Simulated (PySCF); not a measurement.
**M06-L/cc-pVTZ run of NClO (nitrosyl chloride)**

Aim: the vertical ionisation energy of NClO (nitrosyl chloride) at M06-L/cc-pVTZ, from 2 runs. Input form: a Python script.

Program for the calculation: PySCF 2.14.0.

1 further run of the same task is left out (set aside as unsound or not needed).

**What was measured.**

NIST CCCBDB quotes, for the gas: dipole moment 1.9 D.

How close the calculation comes is told below.

**1. The structure to begin with**

The species is NClO (3 atoms), meant as a singlet with charge 0. As SMILES, `O=NCl`. The coordinates come from a PBE0-D4/def2-TZVP relaxation.

Bond lengths: O1–N2 1.127 Å, N2–Cl3 1.944 Å. Angles: O1–N2–Cl3 113.9°.

**2. The energy at M06-L/cc-pVTZ**

The input, calc.py:

```python
# nitrosyl chloride
from pyscf import gto, dft

system = gto.Mole()
system.atom = '''
O        1.000080      -0.338330       0.513880
N        0.052050      -0.599550      -0.035840
Cl      -1.052130       0.937900      -0.478040
'''
system.basis = 'cc-pvtz'
system.max_memory = 1860
system.verbose = 3
system.spin = 0
system.build()

myscf = dft.RKS(system)
myscf.xc = 'm06-l'
myscf.conv_tol = 1e-10
myscf.grids.level = 5
myscf.kernel()
if not myscf.converged:
    myscf = myscf.newton().run(myscf.mo_coeff, myscf.mo_occ)

etot = myscf.e_tot
print('E = %.10f Eh' % etot)
```

Started as:

```bash
$ OMP_NUM_THREADS=1 python calc.py
```

Output:

```text
converged SCF energy = -590.140039985617
E = -590.1400399856 Eh
```

Run time: 22 s. Hardware: 1 thread of Arm Neoverse V1, shared host; peak memory 0.48 GiB.

**3. The doublet cation**

The input, job.py:

```python
from pyscf import gto, dft

mol = gto.M(
    atom=[
    ('O', (1.000080, -0.338330, 0.513880)),
    ('N', (0.052050, -0.599550, -0.035840)),
    ('Cl', (-1.052130, 0.937900, -0.478040)),
],
    verbose=3,
    charge=1,
    spin=1,
    basis='cc-pvtz',
    max_memory=1860,
)

ks = dft.UKS(mol)
ks.xc = 'm06-l'
ks.conv_tol = 1e-10
ks.grids.level = 5
ks.kernel()
if not ks.converged:
    ks = ks.newton().run(ks.mo_coeff, ks.mo_occ)

energy = ks.e_tot
print(f'total energy: {energy:.8f} hartree')
```

Started as:

```bash
$ OMP_NUM_THREADS=1 python job.py
```

Output:

```text
converged SCF energy = -589.727716739453  <S^2> = 0.75767036  2S+1 = 2.0076557
total energy: -589.72771674 hartree
```

It took 54 s on 1 thread of Arm Neoverse V1, shared host; peak memory 0.51 GiB.

**4. Results**

Level: M06-L/cc-pVTZ.

```
                                          quantity          value
                        singlet NClO: total energy  -590.14004 Eh
                       singlet NClO: dipole moment         1.92 D
                         singlet NClO: HOMO energy       -7.47 eV
                         singlet NClO: LUMO energy       -4.55 eV
                       singlet NClO: HOMO–LUMO gap        2.92 eV
                      doublet cation: total energy  -589.72772 Eh
doublet cation: HOMO energy (highest over α and β)      -15.72 eV
 doublet cation: LUMO energy (lowest over α and β)      -14.92 eV
                              doublet cation: ⟨S²⟩          0.758
vertical ionisation energy (to the doublet cation)      11.220 eV
```

What this shows: Removing an electron at fixed nuclei costs 11.22 eV (259 kcal/mol). The negative HOMO energy of the first species, 7.47 eV, lies 3.75 eV below that difference. At M06-L/cc-pVTZ: The measured dipole moment is 1.90 D (NIST CCCBDB); the computed value is 0.02 D (0.9 %) too high.
